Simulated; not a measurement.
# BN (quintet): correlated methods under varied settings

What do other methods and options give for BN (quintet) at this geometry, and how long do they take?

Program: an electronic-structure code, Gaussian basis. Level of theory: the settings change from run to run. These are calculated values, not measurements.

18 further runs of the same task are left out: 9 that didn't finish, 9 set aside as unsound or not needed.

## (1) What is computed

The geometry is a PBE0/def2-TZVPD stationary point (not a proven minimum) of the parent state, kept for this charge and spin.

2 atoms, charge 0, spin multiplicity 5.

Atoms are counted from 1 here; the program's logs count them from 0.

Bond lengths: B1–N2 1.412 Å.

Geometry (Å):

```
B     0.0000    0.0000    0.0000
N     0.0000    0.0000    1.4123
```

## (2) CCSD/STO-3G

The input, in.yaml:

```yaml
crystal:
  periodic: [false, false, false]
  atoms:
    - {symbol: B, position_ang: [0.000000, 0.000000, 0.000000]}
    - {symbol: N, position_ang: [0.000000, 0.000000, 1.412300]}
basis:
  gaussian: {orbitals: STO-3G}
magnetization: {spin_polarized: true, initial_magnetization: 4}
hamiltonian: {xc: {name: PBE0}}
correlation: {method: ccsd, electrons: all}
```

Started as:

```sh
$ dft run in.yaml --threads 1 --pin off --events-out ev --progress --plain --max-ram 2393MiB
```

Standard output:

```text
Functional definition: PBE0
  name "PBE0"
  cite "Adamo & Barone, J. Chem. Phys. 110, 6158 (1999) doi:10.1063/1.478522"
  cite "Perdew, Burke & Ernzerhof, Phys. Rev. Lett. 77, 3865 (1996) doi:10.1103/PhysRevLett.77.3865"
  parent pbe
  parameter a = 0.25
  parameter kappa = 0.804
  parameter beta = 0.06672455060314922
  exchange = (1 - a)*pbe_x(kappa = kappa, mu = beta*pi^2/3) + a*exact_x
  correlation = pbe_c(beta = beta)
129 factors; integrals over basis functions are off by at most 3.5e-5 eV
mean field evaluation 1: about -2125.0959 eV, gradient 4.8e0 eV
mean field evaluation 2: about -2125.1001 eV, gradient 4.8e0 eV
mean field evaluation 4: about -2125.6268 eV, gradient 7.8e-1 eV
mean field evaluation 8: about -2125.6497 eV, gradient 2.4e-3 eV
mean field evaluation 16: about -2125.6452 eV, gradient 3.4e-1 eV
mean field -2125.64973291 eV, -78.1161868674 hartree, gradient 1.7e-6 eV, S^2 6.001021; 2 other end points of the search recorded, 0 dependent functions left out
reference -2118.69955975 eV, -77.8607727146 hartree; 8, 4 occupied and 2, 6 virtual orbitals, 129 factors
second order -0.69139369 eV of doubles, -0.09447931 eV of singles
cycle   1  -0.92547243 eV  change   -1.4e-1 eV  update   3.9e-2
cycle   2  -1.02563568 eV  change   -1.0e-1 eV  update   1.9e-2
cycle   3  -1.04827632 eV  change   -2.3e-2 eV  update   8.1e-3
cycle   4  -1.05055549 eV  change   -2.3e-3 eV  update   3.7e-3
cycle   5  -1.05220912 eV  change   -1.7e-3 eV  update   1.5e-3
cycle   6  -1.05156889 eV  change    6.4e-4 eV  update   4.4e-4
cycle   7  -1.05172806 eV  change   -1.6e-4 eV  update   1.6e-4
cycle   8  -1.05167818 eV  change    5.0e-5 eV  update   3.7e-5
cycle   9  -1.05169458 eV  change   -1.6e-5 eV  update   1.3e-5
cycle  10  -1.05169077 eV  change    3.8e-6 eV  update   3.3e-6
Total energy: -2119.75125052 eV, -77.8994216376 hartree
```

Wall time 1 s (1 thread of AMD EPYC, shared host).

From the report: ⟨S²⟩ of the determinant 6.001 (pure quintet: 6.00); correlation -1.0517 eV; T1 0.007; largest double amplitude 0.06. The orbitals are Kohn-Sham ones, so correlation energy and T1 don't compare with those on Hartree-Fock orbitals.

## (3) MRCISD+Q(6,6)/6-31G

The input, in.yaml:

```yaml
crystal:
  periodic: [false, false, false]
  atoms:
    - {symbol: B, position_ang: [0.000000, 0.000000, 0.000000]}
    - {symbol: N, position_ang: [0.000000, 0.000000, 1.412300]}
basis:
  gaussian: {orbitals: 6-31G}
magnetization: {spin_polarized: false, initial_magnetization: 4}
correlation: {method: fic_mrcisd_q, electrons: all, active_space: {window: {electrons: 6, orbitals: 6}}}
```

Launched as before.

Standard output, cut to the lines that bear on the results:

```text
Functional definition: HF
  name "HF"
  cite "Fock, Z. Phys. 61, 126 (1930) doi:10.1007/BF01340294"
  parent pbe
[...]
258 factors; integrals over basis functions are off by at most 1.2e-4 eV
[...]
mean field -2146.26173363 eV, -78.8736639224 hartree, gradient 1.9e-6 eV, S^2 6.000000; 4 other end points of the search recorded, 0 dependent functions left out
reference -2146.26173363 eV, -78.8736639224 hartree; 8, 4 occupied and 10, 14 virtual orbitals, 258 factors
state -2146.71472660 eV, -78.8903111070 hartree
contracted CI cycle   1: correlation 0.00000000 eV, 0.0000000000 hartree, residual 1.18e1 eV
contracted CI cycle   2: correlation -1.76328645 eV, -0.0647995818 hartree, residual 2.44e0 eV
contracted CI cycle   3: correlation -1.86750848 eV, -0.0686296710 hartree, residual 7.22e-1 eV
contracted CI cycle   4: correlation -1.87864248 eV, -0.0690388377 hartree, residual 2.95e-1 eV
contracted CI cycle   5: correlation -1.88031489 eV, -0.0691002977 hartree, residual 1.15e-1 eV
contracted CI cycle   6: correlation -1.88058024 eV, -0.0691100493 hartree, residual 4.79e-2 eV
contracted CI cycle   7: correlation -1.88062796 eV, -0.0691118027 hartree, residual 2.08e-2 eV
contracted CI cycle   8: correlation -1.88063638 eV, -0.0691121121 hartree, residual 7.96e-3 eV
contracted CI cycle   9: correlation -1.88063759 eV, -0.0691121567 hartree, residual 3.26e-3 eV
contracted CI cycle  10: correlation -1.88063776 eV, -0.0691121629 hartree, residual 1.08e-3 eV
state -2146.71472660 eV, -78.8903111070 hartree; corrected -2148.67097618 eV, -78.9622019533 hartree
Total energy: -2148.67097618 eV, -78.9622019533 hartree
```

Run time: 2.5 s. Hardware: 1 thread of AMD EPYC, shared host.

From the report: 14 determinants; active occupations 1.98, 1.00, 1.00, 1.00, 1.00, 0.02.

## (4) CCSDT(Q)/B/6-31G*

The input, in.yaml:

```yaml
crystal:
  periodic: [false, false, false]
  atoms:
    - {symbol: B, position_ang: [0.000000, 0.000000, 0.000000]}
    - {symbol: N, position_ang: [0.000000, 0.000000, 1.412300]}
basis:
  gaussian: {orbitals: "6-31G*"}
magnetization: {spin_polarized: false, initial_magnetization: 4}
hamiltonian: {xc: {name: PBE}}
correlation: {method: ccsdt_q_b, electrons: all}
```

Same command.

Standard output, cut to the lines that bear on the results:

```text
Functional definition: PBE
  name "PBE"
  cite "Perdew, Burke & Ernzerhof, Phys. Rev. Lett. 77, 3865 (1996) doi:10.1103/PhysRevLett.77.3865"
  parent pbe
[...]
486 factors; integrals over basis functions are off by at most 1.7e-7 eV
[...]
mean field -2153.78852585 eV, -79.1502684348 hartree, gradient 1.4e-6 eV, S^2 6.000000; 2 other end points of the search recorded, 0 dependent functions left out
reference -2146.61789460 eV, -78.8867525968 hartree; 8, 4 occupied and 22, 26 virtual orbitals, 486 factors
second order -3.83545543 eV of doubles, -0.32965383 eV of singles
cycle   1  -4.49918097 eV  change   -3.3e-1 eV  update   5.1e-2
[...]
cycle  15  -4.76230213 eV  change   -8.5e-7 eV  update   9.1e-7
perturbative correction -0.00600314 eV, -0.0002206112 hartree
Total energy: -2151.38619988 eV, -79.0619845835 hartree
```

Wall time 24 s (1 thread of AMD EPYC, shared host).

From the report: correlation -4.7683 eV; T1 0.016; largest double amplitude 0.05. The orbitals are Kohn-Sham ones, so correlation energy and T1 don't compare with those on Hartree-Fock orbitals.

## (5) NEVPT4(SD)(4,6)/6-31G

The input, in.yaml:

```yaml
crystal:
  periodic: [false, false, false]
  atoms:
    - {symbol: B, position_ang: [0.000000, 0.000000, 0.000000]}
    - {symbol: N, position_ang: [0.000000, 0.000000, 1.412300]}
basis:
  gaussian: {orbitals: 6-31G}
magnetization: {spin_polarized: false, initial_magnetization: 4}
correlation: {method: fic_nevpt4_sd, electrons: outside_noble_gas, active_space: {window: {electrons: 4, orbitals: 6}}}
scf: {lower_state_search: light}
```

Launched as before.

Standard output:

```text
Functional definition: HF
  name "HF"
  cite "Fock, Z. Phys. 61, 126 (1930) doi:10.1007/BF01340294"
  parent pbe
  exchange = exact_x
  correlation = 0
258 factors; integrals over basis functions are off by at most 1.2e-4 eV
mean field evaluation 1: about -2144.5214 eV, gradient 1.2e1 eV
mean field evaluation 2: about -2144.5239 eV, gradient 1.2e1 eV
mean field evaluation 4: about -2146.1383 eV, gradient 2.6e0 eV
mean field evaluation 8: about -2146.2617 eV, gradient 1.1e-3 eV
mean field evaluation 16: about -2146.2628 eV, gradient 1.4e-2 eV
mean field -2146.26173363 eV, -78.8736639224 hartree, gradient 1.9e-6 eV, S^2 6.000000; 4 other end points of the search recorded, 0 dependent functions left out
reference -2146.26173363 eV, -78.8736639224 hartree; 8, 4 occupied and 10, 14 virtual orbitals, 258 factors
state -2146.38864084 eV, -78.8783276765 hartree
state -2146.38864084 eV, -78.8783276765 hartree; corrected -2148.50604338 eV, -78.9561407844 hartree
Total energy: -2148.50604338 eV, -78.9561407844 hartree
```

Wall time 2.1 s (1 thread of AMD EPYC, shared host).

From the report: 10 determinants; active occupations 1.00, 1.00, 1.00, 1.00, 0.00, 0.00.

## (6) CCSDT(Q)/B on UHF/cc-pVDZ

The input, in.yaml:

```yaml
crystal:
  periodic: [false, false, false]
  atoms:
    - {symbol: B, position_ang: [0.000000, 0.000000, 0.000000]}
    - {symbol: N, position_ang: [0.000000, 0.000000, 1.412300]}
basis:
  gaussian: {orbitals: cc-pVDZ}
magnetization: {spin_polarized: true, initial_magnetization: 4}
hamiltonian: {pseudopotentials: {relativity: none}}
correlation: {method: ccsdt_q_b, electrons: outside_noble_gas}
```

The command is unchanged.

Standard output, cut to the lines that bear on the results:

```text
Functional definition: HF
  name "HF"
  cite "Fock, Z. Phys. 61, 126 (1930) doi:10.1007/BF01340294"
  parent pbe
[...]
495 factors; integrals over basis functions are off by at most 1.7e-7 eV
[...]
mean field -2147.26789420 eV, -78.9106396413 hartree, gradient 3.3e-6 eV, S^2 6.008582; 6 other end points of the search recorded, 0 dependent functions left out
determinant -2147.26789420 eV, -78.9106396413 hartree, with singles and doubles -2151.21460018 eV, -79.0556784109 hartree
determinant -2145.39284517 eV, -78.8417328604 hartree, with singles and doubles -2149.52141467 eV, -78.9934549910 hartree
determinant -2144.81684165 eV, -78.8205651217 hartree, with singles and doubles -2148.79932848 eV, -78.9669188133 hartree
2 core orbitals not correlated: weight in the atoms' cores, before any rotation towards them, 1.000 or more for the frozen orbitals, at most 0.000 for the correlated occupied ones
reference -2147.26789420 eV, -78.9106396413 hartree; 6, 2 occupied and 20, 24 virtual orbitals, 495 factors
second order -3.27967939 eV of doubles, -0.00000000 eV of singles
cycle   1  -3.73621309 eV  change   -4.6e-1 eV  update   5.7e-2
[...]
cycle  16  -4.05615473 eV  change    7.5e-7 eV  update   5.2e-7
perturbative correction -0.00498008 eV, -0.0001830144 hartree
Total energy: -2151.32902901 eV, -79.0598835929 hartree
```

Wall time 11 s (1 thread of AMD EPYC, shared host).

From the report: ⟨S²⟩ of the determinant 6.009 (pure quintet: 6.00); correlation -4.0611 eV; T1 0.025; largest double amplitude 0.05.

## (7) BCCD(T)/def2-SVP

The input, in.yaml:

```yaml
crystal:
  periodic: [false, false, false]
  atoms:
    - {symbol: B, position_ang: [0.000000, 0.000000, 0.000000]}
    - {symbol: N, position_ang: [0.000000, 0.000000, 1.412300]}
basis:
  gaussian: {orbitals: def2-SVP}
magnetization: {spin_polarized: true, initial_magnetization: 4}
hamiltonian: {xc: {name: PBE}}
correlation: {method: bccd_t, electrons: outside_noble_gas}
scf: {omitted_lower_state_checks: [cluster_reference]}
```

Launched as before.

Standard output, cut to the lines that bear on the results:

```text
Functional definition: PBE
  name "PBE"
  cite "Perdew, Burke & Ernzerhof, Phys. Rev. Lett. 77, 3865 (1996) doi:10.1103/PhysRevLett.77.3865"
  parent pbe
[...]
286 factors; integrals over basis functions are off by at most 1.0e-3 eV
[...]
mean field -2152.17516457 eV, -79.0909785011 hartree, gradient 9.9e-6 eV, S^2 6.003025; 7 other end points of the search recorded, 0 dependent functions left out
2 core orbitals not correlated: weight in the atoms' cores, before any rotation towards them, 1.000 or more for the frozen orbitals, at most 0.000 for the correlated occupied ones
reference -2144.94667384 eV, -78.8253363665 hartree; 6, 2 occupied and 20, 24 virtual orbitals, 286 factors
second order -3.53290351 eV of doubles, -0.19293328 eV of singles
cycle   1  -4.05474897 eV  change   -3.3e-1 eV  update   4.7e-2
[...]
cycle  11  -4.19910304 eV  change    7.4e-7 eV  update   4.0e-6
perturbative correction -0.09285279 eV, -0.0034122769 hartree
Total energy: -2149.23862966 eV, -78.9830628338 hartree
Checks for a lower state left out: cluster_reference
```

It took 3.6 s on 1 thread of AMD EPYC, shared host.

From the report: ⟨S²⟩ of the determinant 6.003 (pure quintet: 6.00); correlation -4.2920 eV; largest double amplitude 0.04.

## (8) CCSDT/def2-SVPD

The input, in.yaml:

```yaml
crystal:
  periodic: [false, false, false]
  atoms:
    - {symbol: B, position_ang: [0.000000, 0.000000, 0.000000]}
    - {symbol: N, position_ang: [0.000000, 0.000000, 1.412300]}
basis:
  gaussian: {orbitals: def2-SVPD, point_charges: [{charge: -1.00, position_ang: [2.698, 0.166, -0.255]}]}
magnetization: {spin_polarized: true, initial_magnetization: 4}
hamiltonian: {xc: {name: r2SCAN}}
correlation: {method: ccsdt, electrons: outside_noble_gas}
scf: {lower_state_search: off}
```

The command is unchanged.

Standard output, cut to the lines that bear on the results:

```text
Functional definition: r2SCAN
  name "r2SCAN"
  cite "Furness, Kaplan, Ning, Perdew & Sun, J. Phys. Chem. Lett. 11, 8208 (2020) doi:10.1021/acs.jpclett.0c02405"
  cite "Furness, Kaplan, Ning, Perdew & Sun, J. Phys. Chem. Lett. 11, 9248 (2020) doi:10.1021/acs.jpclett.0c03077"
  parent r2scan
[...]
694 factors; integrals over basis functions are off by at most 1.8e-7 eV
[...]
mean field -2154.94540571 eV, -79.1927829853 hartree, gradient 4.2e-6 eV, S^2 6.007688; 0 other end points of the search recorded, 0 dependent functions left out
2 core orbitals not correlated: weight in the atoms' cores, before any rotation towards them, 1.000 or more for the frozen orbitals, at most 0.000 for the correlated occupied ones
reference -2146.05986353 eV, -78.8662453330 hartree; 6, 2 occupied and 32, 36 virtual orbitals, 694 factors
second order -3.57504831 eV of doubles, -0.10576066 eV of singles
cycle   1  -4.04804373 eV  change   -3.7e-1 eV  update   5.3e-2
[...]
cycle  26  -4.33705819 eV  change   -2.4e-7 eV  update   8.9e-7
Total energy: -2150.39692172 eV, -79.0256292819 hartree
Checks for a lower state left out: stability, starts, cluster_reference, orbital_swaps, neighbouring_geometries, increment
```

Wall time 33 s (1 thread of AMD EPYC, shared host).

From the report: ⟨S²⟩ of the determinant 6.008 (pure quintet: 6.00); correlation -4.3371 eV; T1 0.011; largest double amplitude 0.02. The orbitals are Kohn-Sham ones, so correlation energy and T1 don't compare with those on Hartree-Fock orbitals.

## (9) All runs side by side

| level | correlated | functions | energy (eV) | time |
| --- | --- | --- | --- | --- |
| CCSD/STO-3G (on PBE0 orbitals) | all | 10 | -2119.7513 | 1 s |
| MRCISD+Q(6,6)/6-31G | all | 18 | -2148.6710 | 2.5 s |
| CCSDT(Q)/B/6-31G* (on PBE orbitals) | all | 30 | -2151.3862 | 24 s |
| NEVPT4(SD)(4,6)/6-31G | outside noble gas | 18 | -2148.5060 | 2.1 s |
| CCSDT(Q)/B on UHF/cc-pVDZ | outside noble gas | 28 | -2151.3290 | 11 s |
| BCCD(T)/def2-SVP (on PBE orbitals) | outside noble gas | 28 | -2149.2386 | 3.6 s |
| CCSDT/def2-SVPD (beside a point charge, on r2SCAN orbitals) | outside noble gas | 40 | -2150.3969 | 33 s |

## (10) Outcome

```
quantity                                                              value
    runs                                                                  7
quickest                                CCSD/STO-3G (on PBE0 orbitals), 1 s
 slowest  CCSDT/def2-SVPD (beside a point charge, on r2SCAN orbitals), 33 s
```

In words: Total energies in different bases, with other cores or another treatment of relativity can't be set against each other. CCSDT/def2-SVPD (beside a point charge, on r2SCAN orbitals) took 32 times as long as CCSD/STO-3G (on PBE0 orbitals); the jobs differ in more than the method.
